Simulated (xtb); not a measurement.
xtb input (GFN2-xTB):

```bash
xtb mol.xyz --gfn 2 --ohess tight --chrg 0 --uhf 2
```
mol.xyz:
```
2

O      0.02464185    -0.02653266     0.60363230
O     -0.03961574     0.02429236    -0.61079948
```

Output:

```
-----------------------------------------------------------
     |                   =====================                   |
     |                           x T B                           |
     |                   =====================                   |
     |                         S. Grimme                         |
     |          Mulliken Center for Theoretical Chemistry        |
     |                    University of Bonn                     |
      -----------------------------------------------------------

   xtb is free software: you can redistribute it and/or modify it under
   the terms of the GNU Lesser General Public License as published by
   the Free Software Foundation, either version 3 of the License, or
   (at your option) any later version.

   xtb is distributed in the hope that it will be useful,
   but WITHOUT ANY WARRANTY; without even the implied warranty of
   MERCHANTABILITY or FITNESS FOR A PARTICULAR PURPOSE.  See the
   GNU Lesser General Public License for more details.

   Cite this work as:
   * C. Bannwarth, E. Caldeweyher, S. Ehlert, A. Hansen, P. Pracht,
     J. Seibert, S. Spicher, S. Grimme, WIREs Comput. Mol. Sci., 2020, 11,
     e01493. DOI: 10.1002/wcms.1493

   for GFN2-xTB:
   * C. Bannwarth, S. Ehlert and S. Grimme., J. Chem. Theory Comput., 2019,
     15, 1652-1671. DOI: 10.1021/acs.jctc.8b01176
   for GFN1-xTB:
   * S. Grimme, C. Bannwarth, P. Shushkov, J. Chem. Theory Comput., 2017,
     13, 1989-2009. DOI: 10.1021/acs.jctc.7b00118
   for GFN0-xTB:
   * P. Pracht, E. Caldeweyher, S. Ehlert, S. Grimme, ChemRxiv, 2019, preprint.
     DOI: 10.26434/chemrxiv.8326202.v1
   for GFN-FF:
   * S. Spicher and S. Grimme, Angew. Chem. Int. Ed., 2020, 59, 15665-15673.
     DOI: 10.1002/anie.202004239

   for ALPB and GBSA implicit solvation:
   * S. Ehlert, M. Stahn, S. Spicher, S. Grimme, J. Chem. Theory Comput.,
     2021, 17, 4250-4261. DOI: 10.1021/acs.jctc.1c00471

   for ddCOSMO and CPCM-X implicit solvation:
   * M. Stahn, S. Ehlert, S. Grimme, J. Phys. Chem. A,
     2023, XX, XXXX-XXXX. DOI: 10.1021/acs.jpca.3c04382

   for DFT-D4:
   * E. Caldeweyher, C. Bannwarth and S. Grimme, J. Chem. Phys., 2017,
     147, 034112. DOI: 10.1063/1.4993215
   * E. Caldeweyher, S. Ehlert, A. Hansen, H. Neugebauer, S. Spicher,
     C. Bannwarth and S. Grimme, J. Chem. Phys., 2019, 150, 154122.
     DOI: 10.1063/1.5090222
   * E. Caldeweyher, J.-M. Mewes, S. Ehlert and S. Grimme, Phys. Chem. Chem. Phys.
     2020, 22, 8499-8512. DOI: 10.1039/D0CP00502A

   for sTDA-xTB:
   * S. Grimme and C. Bannwarth, J. Chem. Phys., 2016, 145, 054103.
     DOI: 10.1063/1.4959605

   in the mass-spec context:
   * V. Asgeirsson, C. Bauer and S. Grimme, Chem. Sci., 2017, 8, 4879.
[...]
largest (>0.10) Wiberg bond orders for each atom

 ---------------------------------------------------------------------------
     #   Z sym  total        # sym  WBO       # sym  WBO       # sym  WBO
 ---------------------------------------------------------------------------
     1   8 O    2.000 --     2 O    2.000
     2   8 O    2.000 --     1 O    2.000
 ---------------------------------------------------------------------------

Topologies differ in total number of bonds
Writing topology from bond orders to xtbtopo.mol

molecular dipole:
                 x           y           z       tot (Debye)
 q only:        0.000      -0.000       0.000
   full:       -0.000      -0.000      -0.000       0.000
molecular quadrupole (traceless):
                xx          xy          yy          xz          yz          zz
 q only:        0.000       0.000       0.000      -0.000      -0.000      -0.000
  q+dip:        0.600       0.004       0.602      -0.096       0.076      -1.201
   full:        0.612       0.004       0.613      -0.097       0.077      -1.225

           -------------------------------------------------
          |                Geometry Summary                 |
           -------------------------------------------------

      molecular mass/u    :       31.9988098
   center of mass at/Å    :       -0.0074870      -0.0011201      -0.0035836
  moments of inertia/u·Å² :        0.0000000E+00   0.1170899E+02   0.1170899E+02
Molecule has the following symmetry elements: (i) (Cinf) (C2) 2*(sigma)
It seems to be the Dinfh point group
rotational constants/cm⁻¹ :             Infinity   0.1439717E+01   0.1439717E+01

           -------------------------------------------------
          |               Frequency Printout                |
           -------------------------------------------------
 vibrational frequencies (cm⁻¹)
eigval :        0.00     0.00     0.00     0.00     0.00  1628.83
 reduced masses (amu)
   1: 16.00   2: 16.00   3: 16.00   4: 16.00   5: 16.00   6: 16.00
 IR intensities (km·mol⁻¹)
   1:  0.00   2:  0.00   3:  0.00   4:  0.00   5:  0.00   6:  0.00
 Raman intensities (Ä⁴*amu⁻¹)
   1:  0.00   2:  0.00   3:  0.00   4:  0.00   5:  0.00   6:  0.00
 output can be read by thermo (or use thermo option).
 writing <g98.out> molden fake output.
 recommended (thermochemical) frequency scaling factor: 1.0
           -------------------------------------------------
          |             Thermodynamic Functions             |
           -------------------------------------------------

din symmetry found (for desy threshold:  0.10E+00) used in thermo

          ...................................................
          :                      SETUP                      :
          :.................................................:
          :  # frequencies                           1      :
          :  # imaginary freq.                       0      :
          :  linear?                              true      :
          :  only rotor calc.                    false      :
          :  symmetry                              din      :
          :  rotational number                       2      :
          :  scaling factor                  1.0000000      :
          :  rotor cutoff                   50.0000000 cm⁻¹ :
          :  imag. cutoff                  -20.0000000 cm⁻¹ :
          :.................................................:

    mode    ω/cm⁻¹     T·S(HO)/kcal·mol⁻¹    T·S(FR)/kcal·mol⁻¹   T·S(vib)
   ------------------------------------------------------------------------
   ------------------------------------------------------------------------

   temp. (K)  partition function   enthalpy   heat capacity  entropy
                                   cal/mol     cal/K/mol   cal/K/mol   J/K/mol
 298.15  VIB   1.00                    1.797      0.047      0.007
         ROT   72.0                  592.502      1.987     10.485
         INT   72.0                  594.299      2.035     10.492
         TR   0.175E+27             1481.254      4.968     36.305
         TOT                        2075.5529     7.0028    46.7970   195.7986

       T/K    H(0)-H(T)+PV         H(T)/Eh          T*S/Eh         G(T)/Eh
   ------------------------------------------------------------------------
    298.15    0.330760E-02    0.701835E-02    0.222348E-01   -0.152164E-01
   ------------------------------------------------------------------------

         :::::::::::::::::::::::::::::::::::::::::::::::::::::
         ::                  THERMODYNAMIC                  ::
         :::::::::::::::::::::::::::::::::::::::::::::::::::::
         :: total free energy          -7.919334744460 Eh   ::
         ::.................................................::
         :: total energy               -7.904118325479 Eh   ::
         :: zero point energy           0.003710741067 Eh   ::
         :: G(RRHO) w/o ZPVE           -0.018927160048 Eh   ::
         :: G(RRHO) contrib.           -0.015216418982 Eh   ::
         :::::::::::::::::::::::::::::::::::::::::::::::::::::

optimized geometry written to: xtbopt.xyz

           -------------------------------------------------
          | TOTAL ENERGY               -7.904118325479 Eh   |
          | TOTAL ENTHALPY             -7.897099980331 Eh   |
          | TOTAL FREE ENERGY          -7.919334744460 Eh   |
          | GRADIENT NORM               0.000026684455 Eh/α |
          | HOMO-LUMO GAP              15.427298141202 eV   |
           -------------------------------------------------

------------------------------------------------------------------------
Note: The following floating-point exceptions are signalling: IEEE_DIVIDE_BY_ZERO IEEE_DENORMAL
normal termination of xtb
------------------------------------------------------------------------
 total:
 SCF:
 ANC optimizer:
 analytical hessian:
```
